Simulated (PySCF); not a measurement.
# C₃H₄: fields and orbitals, part 3 of 3

Aim: take C₃H₄ and localise its valence orbitals, see where an electron leaves and enters and compute its lowest excited states.

PySCF 2.14.0; Gaussian basis, gas phase.

## 5. Excited states (LC-wPBE/def2-tzvp)

Input file input.py:

```python
import numpy as np
from pyscf import gto, scf, dft, tdscf
from pyscf.scf import atom_ks, atom_hf
from scipy.linalg import block_diag

def solve(mol, dm0=None, hcore=None):
    mf = (dft.UKS if mol.spin else dft.RKS)(mol, xc='lc_wpbe')
    mf.grids.level = 3
    mf = mf.density_fit(auxbasis='def2-universal-jkfit')
    mf.conv_tol, mf.max_cycle = 1e-8, 80
    if hcore is not None:
        mf.get_hcore = lambda *args: hcore
    mf.kernel(dm0)
    if not mf.converged:
        mf = mf.newton().run(mf.mo_coeff, mf.mo_occ, max_cycle=30)
    assert mf.converged, 'SCF not converged'
    return mf

mol = gto.M(atom='''
C     -1.29347     0.00011    -0.00009
C     -0.00002    -0.00029     0.00018
C      1.29348     0.00010    -0.00009
H     -1.86083     0.64814     0.64839
H     -1.86083    -0.64794    -0.64842
H      1.86085    -0.64848     0.64783
H      1.86084     0.64872    -0.64786
''', basis='def2-tzvp', charge=0, spin=0, verbose=4)
mf = solve(mol)
td = mf.TDA()
td.nstates, td.singlet, td.conv_tol = 4, False, 1e-5
td.kernel()
td.analyze()
x, y = np.array([p[0] for p in td.xy]), np.array([p[1] + 0 * p[0] for p in td.xy])
f, mu = np.zeros(len(td.e)), np.zeros((len(td.e), 3))
nto = [td.get_nto(state=i + 1, verbose=4) for i in range(len(td.e))]
# spherically averaged free atoms, for the promolecule
atm = atom_ks.get_atm_nrks(mol, xc='lc_wpbe')
pro = block_diag(*[(atm[a[0]][2] * atm[a[0]][3]) @ atm[a[0]][2].T for a in mol._atom])
np.savez('result.npz', e=td.e, f=f, ok=td.converged, w=[n[0] for n in nto], nto=[n[1] for n in nto], x=x, y=y, c=mf.mo_coeff, occ=mf.mo_occ, eps=mf.mo_energy, pro=pro, mu=mu)
```

Launch:

```console
$ OMP_NUM_THREADS=1 python input.py
```

What it wrote:

```text
[ENV] PYSCF_TMPDIR <dir>
[ENV] PYSCF_MAX_MEMORY 1375
[INPUT] verbose = 4
[INPUT] num. atoms = 7
[INPUT] num. electrons = 22
[INPUT] charge = 0
[INPUT] spin (= nelec alpha-beta = 2S) = 0
[INPUT] symmetry False subgroup None
[INPUT] Mole.unit = angstrom
[INPUT] Symbol           X                Y                Z      unit          X                Y                Z       unit  Magmom
[INPUT]  1 C     -1.293470000000   0.000110000000  -0.000090000000 AA   -2.444304050341   0.000207869874  -0.000170075351 Bohr   0.0
[INPUT]  2 C     -0.000020000000  -0.000290000000   0.000180000000 AA   -0.000037794522  -0.000548020576   0.000340150702 Bohr   0.0
[INPUT]  3 C      1.293480000000   0.000100000000  -0.000090000000 AA    2.444322947602   0.000188972612  -0.000170075351 Bohr   0.0
[INPUT]  4 H     -1.860830000000   0.648140000000   0.648390000000 AA   -3.516459064374   1.224807090376   1.225279521907 Bohr   0.0
[INPUT]  5 H     -1.860830000000  -0.647940000000  -0.648420000000 AA   -3.516459064374  -1.224429145151  -1.225336213690 Bohr   0.0
[INPUT]  6 H      1.860850000000  -0.648480000000   0.647830000000 AA    3.516496858897  -1.225449597258   1.224221275277 Bohr   0.0
[INPUT]  7 H      1.860840000000   0.648720000000  -0.647860000000 AA    3.516477961636   1.225903131528  -1.224277967061 Bohr   0.0

nuclear repulsion = 59.7035272177924
number of shells = 49
number of NR pGTOs = 170
number of NR cGTOs = 117
basis = def2-tzvp
ecp = {}

******** <class 'pyscf.df.df_jk.DFRKS'> ********
method = DFRKS
initial guess = minao
damping factor = 0
level_shift factor = 0
DIIS = <class 'pyscf.scf.diis.CDIIS'>
diis_start_cycle = 1
diis_space = 8
diis_damp = 0
SCF conv_tol = 1e-08
SCF conv_tol_grad = None
SCF max_cycles = 80
direct_scf = False
XC library pyscf.dft.libxc version 7.0.0
    S. Lehtola, C. Steigemann, M. J.T. Oliveira, and M. A.L. Marques.,  SoftwareX 7, 1–5 (2018)
XC functionals = lc_wpbe
    O. A. Vydrov and G. E. Scuseria.,  J. Chem. Phys. 125, 234109 (2006)
radial grids:
    Treutler-Ahlrichs [JCP 102, 346 (1995); DOI:10.1063/1.469408] (M4) radial grids

becke partition: Becke, JCP 88, 2547 (1988); DOI:10.1063/1.454033
pruning grids: <function nwchem_prune at 0x7300d9c5f600>
grids dens level: 3
symmetrized grids: False
atomic radii adjust function: <function treutler_atomic_radii_adjust at 0x7300d9c5fba0>
small_rho_cutoff = 0
Set gradient conv threshold to 0.0001
Initial guess from minao.
tot grids = 81592
******** <class 'pyscf.df.df.DF'> ********
auxbasis = auxmol.basis = def2-universal-jkfit
init E= -116.987133861179
  HOMO = -0.303474398750693  LUMO = -0.00665503015323302  gap/eV = 8.07687
cycle= 1 E= -116.59524814166  delta_E= 0.392  |g|= 0.192  |ddm|= 1.96
  HOMO = -0.372199413367583  LUMO = 0.105891395691253  gap/eV = 13.00951
cycle= 2 E= -116.606428789879  delta_E= -0.0112  |g|= 0.067  |ddm|= 0.224
  HOMO = -0.392059760311638  LUMO = 0.0930693994064073  gap/eV = 13.20104
cycle= 3 E= -116.60763865436  delta_E= -0.00121  |g|= 0.0215  |ddm|= 0.0779
  HOMO = -0.386273112016785  LUMO = 0.098842035808904  gap/eV = 13.20066
cycle= 4 E= -116.607804338666  delta_E= -0.000166  |g|= 0.00311  |ddm|= 0.0277
  HOMO = -0.386400010024576  LUMO = 0.0989151772104743  gap/eV = 13.20610
cycle= 5 E= -116.607811278286  delta_E= -6.94e-06  |g|= 0.000882  |ddm|= 0.00837
  HOMO = -0.38652265417345  LUMO = 0.0988402504649955  gap/eV = 13.20740
cycle= 6 E= -116.607812231843  delta_E= -9.54e-07  |g|= 0.000744  |ddm|= 0.00214
  HOMO = -0.386475109244686  LUMO = 0.0989008702297879  gap/eV = 13.20775
cycle= 7 E= -116.607812088359  delta_E= 1.43e-07  |g|= 0.000105  |ddm|= 0.000669
  HOMO = -0.386471375428934  LUMO = 0.0989054789463536  gap/eV = 13.20778
cycle= 8 E= -116.60781200904  delta_E= 7.93e-08  |g|= 2.44e-05  |ddm|= 0.000314
  HOMO = -0.386468077574518  LUMO = 0.09890752214413  gap/eV = 13.20774
cycle= 9 E= -116.607812009329  delta_E= -2.9e-10  |g|= 2.53e-06  |ddm|= 7.51e-05
  HOMO = -0.386468042716451  LUMO = 0.0989075898313814  gap/eV = 13.20774
Extra cycle  E= -116.607812009333  delta_E= -3.38e-12  |g|= 1.2e-06  |ddm|= 8.76e-06
converged SCF energy = -116.607812009333

******** <class 'pyscf.tdscf.rks.TDA'> for <class 'pyscf.df.df_jk.DFRKS'> ********
nstates = 4 triplet
deg_eia_thresh = 1.000e-03
wfnsym = None
conv_tol = 1e-05
eigh lindep = 1e-12
eigh level_shift = 0
eigh max_cycle = 100

Excitation energies (eV)
[4.57688638 4.83018594 5.86765875 6.086053  ]

** Triplet excitation energies and oscillator strengths **
Excited State   1:      4.57689 eV    270.89 nm  f=0.0000
      10 -> 13        0.47957
      11 -> 12        0.48064
Excited State   2:      4.83019 eV    256.69 nm  f=0.0000
      10 -> 12       -0.46071
      10 -> 13        0.14555
      11 -> 12       -0.14445
      11 -> 13       -0.46057
Excited State   3:      5.86766 eV    211.30 nm  f=0.0000
      10 -> 12        0.14830
      10 -> 13        0.47169
      11 -> 12       -0.47096
      11 -> 13        0.14843
Excited State   4:      6.08605 eV    203.72 nm  f=0.0000
      10 -> 12       -0.49433
      11 -> 13        0.49438

** Transition electric dipole moments (AU) **
state          X           Y           Z        Dip. S.      Osc.
  1         0.0000      0.0000      0.0000      0.0000      0.0000
  2         0.0000      0.0000      0.0000      0.0000      0.0000
  3         0.0000      0.0000      0.0000      0.0000      0.0000
  4         0.0000      0.0000      0.0000      0.0000      0.0000

** Transition velocity dipole moments (imaginary part, AU) **
state          X           Y           Z        Dip. S.      Osc.
  1        -0.0000     -0.0000     -0.0000      0.0000      0.0000
  2        -0.0000     -0.0000     -0.0000      0.0000      0.0000
  3        -0.0000     -0.0000     -0.0000      0.0000      0.0000
  4        -0.0000     -0.0000     -0.0000      0.0000      0.0000

** Transition magnetic dipole moments (imaginary part, AU) **
state          X           Y           Z
  1        -0.0000     -0.0000     -0.0000
  2        -0.0000     -0.0000     -0.0000
  3        -0.0000     -0.0000     -0.0000
  4        -0.0000     -0.0000     -0.0000
State 1: 4.57689 eV  NTO largest component 0.49851810277524305
    occ-NTO: 0.302934 (MO #10) + 0.942902 (MO #11)
    vir-NTO: 0.908663 (MO #12) + 0.346726 (MO #13)
State 2: 4.83019 eV  NTO largest component 0.5001217452052729
    occ-NTO: 0.835390 (MO #10) + -0.535303 (MO #11)
    vir-NTO: -0.624359 (MO #12) + 0.747349 (MO #13)
State 3: 5.86766 eV  NTO largest component 0.5001238413274275
    occ-NTO: 0.970520 (MO #10)
    vir-NTO: 0.987739 (MO #13)
State 4: 6.08605 eV  NTO largest component 0.49897375857028564
    occ-NTO: -0.560898 (MO #10) + 0.827880 (MO #11)
    vir-NTO: 0.511177 (MO #12) + 0.849306 (MO #13)
Spherically averaged atomic KS for {'C', 'H'}

******** <class 'pyscf.scf.atom_ks.AtomSphAverageRKS'> ********
method = AtomSphAverageRKS
initial guess = vsap
damping factor = 0
level_shift factor = 0
diis_start_cycle = 1
diis_space = 12
SCF conv_tol = 1e-09
SCF conv_tol_grad = None
SCF max_cycles = 50
direct_scf = True
direct_scf_tol = 1e-13
XC library pyscf.dft.libxc version 7.0.0
    S. Lehtola, C. Steigemann, M. J.T. Oliveira, and M. A.L. Marques.,  SoftwareX 7, 1–5 (2018)
XC functionals = lc_wpbe
    O. A. Vydrov and G. E. Scuseria.,  J. Chem. Phys. 125, 234109 (2006)
radial grids:
    Treutler-Ahlrichs [JCP 102, 346 (1995); DOI:10.1063/1.469408] (M4) radial grids

becke partition: Becke, JCP 88, 2547 (1988); DOI:10.1063/1.454033
pruning grids: <function nwchem_prune at 0x7300d9c5f600>
grids dens level: 3
symmetrized grids: False
atomic radii adjust function: <function treutler_atomic_radii_adjust at 0x7300d9c5fba0>
User specified grid scheme (100, 434)
small_rho_cutoff = 0
Set gradient conv threshold to 3.16228e-05
tot grids = 24752
init E= 22.1876335616391
cycle= 1 E= 22.1549232274269  delta_E= -0.0327  |g|=    0  |ddm|= 0.455
cycle= 2 E= 22.1495136716353  delta_E= -0.00541  |g|=    0  |ddm|= 0.185
cycle= 3 E= 22.1484017308469  delta_E= -0.00111  |g|=    0  |ddm|= 0.0741
cycle= 4 E= 22.1481764668163  delta_E= -0.000225  |g|=    0  |ddm|= 0.0347
cycle= 5 E= 22.1481296976691  delta_E= -4.68e-05  |g|=    0  |ddm|= 0.0153
cycle= 6 E= 22.1481200520909  delta_E= -9.65e-06  |g|=    0  |ddm|= 0.00704
cycle= 7 E= 22.148118053946  delta_E= -2e-06  |g|=    0  |ddm|= 0.00318
cycle= 8 E= 22.1481176406832  delta_E= -4.13e-07  |g|=    0  |ddm|= 0.00145
cycle= 9 E= 22.1481175551376  delta_E= -8.55e-08  |g|=    0  |ddm|= 0.00066
cycle= 10 E= 22.1481175374359  delta_E= -1.77e-08  |g|=    0  |ddm|= 0.0003
cycle= 11 E= 22.1481175337723  delta_E= -3.66e-09  |g|=    0  |ddm|= 0.000137
cycle= 12 E= 22.1481175328482  delta_E= -9.24e-10  |g|=    0  |ddm|= 3.49e-05
Extra cycle  E= 22.1481175328229  delta_E= -2.54e-11  |g|=    0  |ddm|= 1.14e-05
Atomic HF for atom  C  converged. SCF energy = 22.1481175328229

******** <class 'pyscf.scf.atom_ks.AtomSphAverageRKS'> ********
method = AtomSphAverageRKS
initial guess = vsap
damping factor = 0
level_shift factor = 0
diis_start_cycle = 1
diis_space = 12
SCF conv_tol = 1e-09
SCF conv_tol_grad = None
SCF max_cycles = 50
direct_scf = True
direct_scf_tol = 1e-13
XC library pyscf.dft.libxc version 7.0.0
    S. Lehtola, C. Steigemann, M. J.T. Oliveira, and M. A.L. Marques.,  SoftwareX 7, 1–5 (2018)
XC functionals = lc_wpbe
    O. A. Vydrov and G. E. Scuseria.,  J. Chem. Phys. 125, 234109 (2006)
radial grids:
    Treutler-Ahlrichs [JCP 102, 346 (1995); DOI:10.1063/1.469408] (M4) radial grids

becke partition: Becke, JCP 88, 2547 (1988); DOI:10.1063/1.454033
pruning grids: <function nwchem_prune at 0x7300d9c5f600>
grids dens level: 3
symmetrized grids: False
atomic radii adjust function: <function treutler_atomic_radii_adjust at 0x7300d9c5fba0>
User specified grid scheme (100, 434)
small_rho_cutoff = 0
Set gradient conv threshold to 3.16228e-05
tot grids = 26240
init E= 59.3226725925726
cycle= 1 E= 59.3150065216431  delta_E= -0.00767  |g|=    0  |ddm|= 0.199
cycle= 2 E= 59.3148976631866  delta_E= -0.000109  |g|=    0  |ddm|= 0.0256
cycle= 3 E= 59.3148960177412  delta_E= -1.65e-06  |g|=    0  |ddm|= 0.00338
cycle= 4 E= 59.3148959860228  delta_E= -3.17e-08  |g|=    0  |ddm|= 0.000474
cycle= 5 E= 59.3148959853302  delta_E= -6.93e-10  |g|=    0  |ddm|= 6.9e-05
Extra cycle  E= 59.3148959853144  delta_E= -1.58e-11  |g|=    0  |ddm|= 1.03e-05
Atomic HF for atom  H  converged. SCF energy = 59.3148959853144
```

Wall time 47 s (1 thread of Intel Xeon Platinum 8488C (Sapphire Rapids), shared host); peak memory 0.57 GiB.

## 6. Post-processing

TDA triplet states:

| state | energy (eV) | leading pair's weight |
| --- | --- | --- |
| T1 | 4.58 | 0.50 |
| T2 | 4.83 | 0.50 |
| T3 | 5.87 | 0.50 |
| T4 | 6.09 | 0.50 |

## 7. Summary of results

This closing draws on all 3 parts.

| quantity | value |
| --- | --- |
| localised occupied orbitals above −45 eV (M06-2X/def2-svpd) | 8 |
| lowest triplet excitation (LC-wPBE/def2-tzvp) | 4.58 eV |

In words: The geometry was not optimised at these levels.
